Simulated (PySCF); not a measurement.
# wB97X-V/6-31G run of BH3 (SMILES [H]B([H])[H])

What is the vertical ionisation energy of BH3 at wB97X-V/6-31G? The job is set up through a Python script.

Program for the calculation: PySCF 2.14.0.

12 further runs of the same task are left out: 1 that didn't finish, 11 set aside as unsound or not needed.

**1. The system as given**

BH3: 4 atoms, total charge 0, spin state singlet. SMILES: `[H]B([H])[H]`. The coordinates come from a GFN2-xTB relaxation.

Bond lengths: B1–H2 1.164 Å, B1–H3 1.165 Å, B1–H4 1.165 Å. Angles: H2–B1–H3 120.0°, H2–B1–H4 120.0°, H3–B1–H4 120.0°.

**2. A single-point energy at wB97X-V/6-31G**

job.py reads:

```python
from pyscf import gto, dft

mol = gto.M(
    atom='B 0.000060 0.000030 -0.001400; H 1.163870 -0.030320 0.015280; H -0.555340 1.023410 -0.018650; H -0.608600 -0.993120 0.004770',
    verbose=4,
    max_memory=1860,
    basis='6-31g',
    spin=0,
)

mf = dft.RKS(mol, xc='wb97x-v')
mf.nlcgrids.level = 1
mf.conv_tol = 1e-10
mf.grids.level = 5
mf.kernel()
if not mf.converged:
    mf = mf.newton().run(mf.mo_coeff, mf.mo_occ)

energy = mf.e_tot
print('Final energy', energy)
```

On the command line:

```
$ OMP_NUM_THREADS=1 python job.py
```

What it wrote:

```text
PySCF version 2.14.0

[INPUT] num. atoms = 4
[INPUT] num. electrons = 8
[INPUT] charge = 0
[INPUT] spin (= nelec alpha-beta = 2S) = 0
[INPUT] symmetry False subgroup None
[INPUT] Mole.unit = angstrom
[INPUT] Symbol           X                Y                Z      unit          X                Y                Z       unit  Magmom
[INPUT]  1 B      0.000060000000   0.000030000000  -0.001400000000 AA    0.000113383567   0.000056691784  -0.002645616574 Bohr   0.0
[INPUT]  2 H      1.163870000000  -0.030320000000   0.015280000000 AA    2.199395544598  -0.057296496097   0.028875015183 Bohr   0.0
[INPUT]  3 H     -0.555340000000   1.023410000000  -0.018650000000 AA   -1.049440506016   1.933964613141  -0.035243392223 Bohr   0.0
[INPUT]  4 H     -0.608600000000  -0.993120000000   0.004770000000 AA   -1.150087319410  -1.876724808828   0.009013993614 Bohr   0.0

nuclear repulsion = 7.60308191129664
number of shells = 11
number of NR pGTOs = 34
number of NR cGTOs = 15
basis = 6-31g
ecp = {}

******** <class 'pyscf.dft.rks.RKS'> ********
method = RKS
initial guess = minao
damping factor = 0
level_shift factor = 0
DIIS = <class 'pyscf.scf.diis.CDIIS'>
diis_start_cycle = 1
diis_space = 8
diis_damp = 0
SCF conv_tol = 1e-10
SCF conv_tol_grad = None
SCF max_cycles = 50
direct_scf = True
direct_scf_tol = 1e-13
XC library pyscf.dft.libxc version 7.0.0
    S. Lehtola, C. Steigemann, M. J.T. Oliveira, and M. A.L. Marques.,  SoftwareX 7, 1–5 (2018)
XC functionals = wb97x-v
    N. Mardirossian and M. Head-Gordon.,  Phys. Chem. Chem. Phys. 16, 9904-9924 (2014)
radial grids:
    Treutler-Ahlrichs [JCP 102, 346 (1995); DOI:10.1063/1.469408] (M4) radial grids

becke partition: Becke, JCP 88, 2547 (1988); DOI:10.1063/1.454033
pruning grids: <function nwchem_prune>
grids dens level: 5
symmetrized grids: False
atomic radii adjust function: <function treutler_atomic_radii_adjust>
** Following is NLC and NLC Grids **
NLC functional = wb97x-v
radial grids:
    Treutler-Ahlrichs [JCP 102, 346 (1995); DOI:10.1063/1.469408] (M4) radial grids

becke partition: Becke, JCP 88, 2547 (1988); DOI:10.1063/1.454033
pruning grids: <function nwchem_prune>
grids dens level: 1
symmetrized grids: False
atomic radii adjust function: <function treutler_atomic_radii_adjust>
small_rho_cutoff = 0
Set gradient conv threshold to 1e-05
Initial guess from minao.
tot grids = 113784
tot grids = 12600
init E= -26.3665093405637
  HOMO = -0.394774819301639  LUMO = -0.0642342572357784  gap/eV = 8.99447
cycle= 1 E= -26.5818728110746  delta_E= -0.215  |g|= 0.0981  |ddm|= 1.33
  HOMO = -0.464556342556237  LUMO = 0.021448353674042  gap/eV = 13.22486
cycle= 2 E= -26.5862013117802  delta_E= -0.00433  |g|= 0.024  |ddm|= 0.128
  HOMO = -0.456662010528637  LUMO = 0.0336715037086233  gap/eV = 13.34265
cycle= 3 E= -26.5864761966394  delta_E= -0.000275  |g|= 0.00613  |ddm|= 0.0397
  HOMO = -0.459378567007405  LUMO = 0.030873604267305  gap/eV = 13.34044
cycle= 4 E= -26.5864974499447  delta_E= -2.13e-05  |g|= 0.000628  |ddm|= 0.014
  HOMO = -0.459256539191489  LUMO = 0.0310087085129027  gap/eV = 13.34080
cycle= 5 E= -26.5864977581814  delta_E= -3.08e-07  |g|= 6.46e-05  |ddm|= 0.00292
  HOMO = -0.459258503241691  LUMO = 0.0310178802937311  gap/eV = 13.34110
cycle= 6 E= -26.5864977613464  delta_E= -3.17e-09  |g|= 7.08e-06  |ddm|= 0.000355
  HOMO = -0.459257319765735  LUMO = 0.0310188646355936  gap/eV = 13.34109
cycle= 7 E= -26.5864977613796  delta_E= -3.32e-11  |g|= 8.36e-08  |ddm|= 3.88e-05
  HOMO = -0.459257297921187  LUMO = 0.0310189089028967  gap/eV = 13.34110
Extra cycle  E= -26.5864977613796  delta_E=    0  |g|= 1.53e-08  |ddm|= 2.3e-07
converged SCF energy = -26.5864977613796
Final energy -26.58649776137958
```

Run time: 6.3 s. Hardware: 1 thread of Arm Neoverse V1, shared host; peak memory 0.16 GiB.

**3. The doublet cation at the same level**

geometry.xyz reads:

```xyz
4

B      0.000060     0.000030    -0.001400
H      1.163870    -0.030320     0.015280
H     -0.555340     1.023410    -0.018650
H     -0.608600    -0.993120     0.004770
```

run.py reads:

```python
from pyscf import gto, dft

mol = gto.Mole()
mol.atom = 'geometry.xyz'
mol.basis = '6-31g'
mol.verbose = 4
mol.spin = 1
mol.max_memory = 1860
mol.charge = 1
mol.build()

myscf = dft.UKS(mol, xc='wb97x-v')
myscf.grids.level = 5
myscf.conv_tol = 1e-10
myscf.nlcgrids.level = 1
myscf.kernel()
if not myscf.converged:
    myscf = myscf.newton().run(myscf.mo_coeff, myscf.mo_occ)

etot = myscf.e_tot
print('E = %.10f Eh' % etot)
```

On the command line:

```
$ OMP_NUM_THREADS=1 python run.py
```

What it wrote:

```text
PySCF version 2.14.0

[INPUT] num. atoms = 4
[INPUT] num. electrons = 7
[INPUT] charge = 1
[INPUT] spin (= nelec alpha-beta = 2S) = 1
[INPUT] symmetry False subgroup None
[INPUT] Mole.unit = angstrom
[INPUT] Symbol           X                Y                Z      unit          X                Y                Z       unit  Magmom
[INPUT]  1 B      0.000060000000   0.000030000000  -0.001400000000 AA    0.000113383567   0.000056691784  -0.002645616574 Bohr   0.0
[INPUT]  2 H      1.163870000000  -0.030320000000   0.015280000000 AA    2.199395544598  -0.057296496097   0.028875015183 Bohr   0.0
[INPUT]  3 H     -0.555340000000   1.023410000000  -0.018650000000 AA   -1.049440506016   1.933964613141  -0.035243392223 Bohr   0.0
[INPUT]  4 H     -0.608600000000  -0.993120000000   0.004770000000 AA   -1.150087319410  -1.876724808828   0.009013993614 Bohr   0.0

nuclear repulsion = 7.60308191129664
number of shells = 11
number of NR pGTOs = 34
number of NR cGTOs = 15
basis = 6-31g
ecp = {}

[... 44 lines left out ...]
WARN: beta  nocc = 3  HOMO -0.3948055606152 >= LUMO -0.394774819301639
[... 58 lines left out ...]
converged SCF energy = -26.0961843594231  <S^2> = 0.75416398  2S+1 = 2.0041597
E = -26.0961843594 Eh
```

It took 12 s on 1 thread of Arm Neoverse V1, shared host; peak memory 0.18 GiB.

**4. Outcome**

At wB97X-V/6-31G:

| quantity | value |
| --- | --- |
| singlet BH3: total energy | -26.58650 Eh |
| singlet BH3: dipole moment | 0.00 D |
| singlet BH3: HOMO energy | -12.50 eV |
| singlet BH3: LUMO energy | 0.84 eV |
| singlet BH3: HOMO–LUMO gap | 13.34 eV |
| doublet cation: total energy | -26.09618 Eh |
| doublet cation: HOMO energy (highest over α and β) | -21.47 eV |
| doublet cation: LUMO energy (lowest over α and β) | -14.14 eV |
| doublet cation: ⟨S²⟩ | 0.754 |
| vertical ionisation energy (to the doublet cation) | 13.342 eV |

What this shows: The vertical ionisation energy comes to 13.34 eV (1287 kJ/mol). The negative HOMO energy of the first species, 12.50 eV, lies 0.85 eV below that difference. Mulliken charges (doublet cation) run from +0.20 on H2 to +0.32 on H4.
